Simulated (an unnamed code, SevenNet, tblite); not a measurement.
1T (CdI2-type) HfS₂, equilibrium lattice constant a

Reference value: 3.635 Å (measured, temperature not stated, not corrected to a static lattice; as tabulated in Björkman (2014), arXiv:1406.2436).

```json
[
 {"level (code)": "GFN2-xTB (tblite)", "value (Å)": "4.228"},
 {"level (code)": "SevenNet-l3i5", "value (Å)": "3.650"},
 {"level (code)": "LDA (unnamed code)", "value (Å)": "3.555"},
 {"level (code)": "PBE (unnamed code)", "value (Å)": "3.651"},
 {"level (code)": "PBE+SOC (unnamed code)", "value (Å)": "3.649"},
 {"level (code)": "PBE-D4 (unnamed code)", "value (Å)": "(withheld)"},
 {"level (code)": "PBE0-D4 (unnamed code)", "value (Å)": "(withheld)"}
]
```

### Question
Fill in the missing entries.

### Answer

- PBE-D4 (unnamed code), value (Å): 3.616
- PBE0-D4 (unnamed code), value (Å): 3.619

Differences against the reference: GFN2-xTB +16.3 %, SevenNet-l3i5 +0.41 %, LDA -2.20 %, PBE +0.44 %, PBE+SOC +0.39 %, PBE-D4 -0.52 %, PBE0-D4 -0.44 %.

Leaving aside GFN2-xTB (doubt noted below), SevenNet-l3i5 (doubt noted below): The reference's temperature isn't stated, so close values are not ranked against it. Off by more than 1.25 %, or 1.75 % on the side where a correction would as a rule narrow the miss (bounds picked here): LDA (-2.20 %).

The reference isn't brought to a static lattice, while the calculations are for one, so the differences are not the levels' errors alone.  Density-functional levels without +SOC have no spin–orbit coupling. GFN2-xTB: the cell has another shape than the first-principles one, perhaps another minimum in the same group. SevenNet-l3i5: it was trained on PBE and PBE+U data, and its cell is long across the layers, much like PBE's. GFN2-xTB: the method was fitted mainly to molecules. GFN2-xTB: the run uses a supercell at the zone centre in place of a k mesh. LDA: LDA has no dispersion term either, though it tends to give short spacings of layers, chains or molecules. PBE, PBE+SOC: for a layered or molecular solid the relaxed cell lies over 5 % above the published volume, where the minimum can be shallow. PBE, PBE+SOC: the cell comes from a level without a dispersion term, which matters for the spacing of layers, chains or molecules. Cutoffs and k meshes differ between the levels. The unnamed code's density-functional and Hartree–Fock values are scalar-relativistic unless marked +SOC, with PAW data made under PBE.

Machine-learned potentials (SevenNet-l3i5) are trained on DFT data: a solid inside that data is no test of them.

Differences are worked out from the printed values.
